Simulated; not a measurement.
We consider rock-salt GdN, described by PBEsol (PAW).

Numerical settings: plane-wave cutoff 520 eV, 12×12×12 k mesh, Fermi–Dirac smearing 0.01 eV, spin-polarised with parallel moments, scalar-relativistic PAW data made under PBE.

The volume scan:

| V (Å³/atom) | E − E_lowest (meV/atom) | P (GPa) |
|---|---|---|
| 14.017 | 29.60 | 11.15 |
| 14.315 | 12.72 | 7.07 |
| 14.613 | 3.07 | 3.35 |
| 14.911 | 0.00 | 0.01 |
| 15.209 | 2.86 | -3.03 |
| 15.508 | 11.09 | -5.76 |
| 15.806 | 24.13 | -8.20 |

Q: What bulk modulus B0 and pressure derivative B′ does a third-order Birch–Murnaghan fit give?

A: V0 = 14.912 Å³/atom, B0 = 159 GPa, B′ = 4.1 (fit to the energies at full precision).

Measured, for comparison: bulk modulus 192 ± 35 GPa (temperature not stated, no zero-point or thermal correction; as tabulated in Doll (2008), arXiv:0801.3152); equilibrium volume per atom 15.38 Å³/atom (temperature not stated, no zero-point or thermal correction; as tabulated in Natali et al. (2013), arXiv:1208.2410). Computed less measured: bulk modulus -17 % (inside the measured uncertainty), equilibrium volume per atom -3.1 %.

Note: the 4f shell is treated without U or exact exchange, so its levels and filling can be wrong.

Spin–orbit coupling is not included.

The computed numbers hold no vibrational or temperature effects.

Computing time: very roughly 80 core-seconds.

The program is an electronic-structure code.
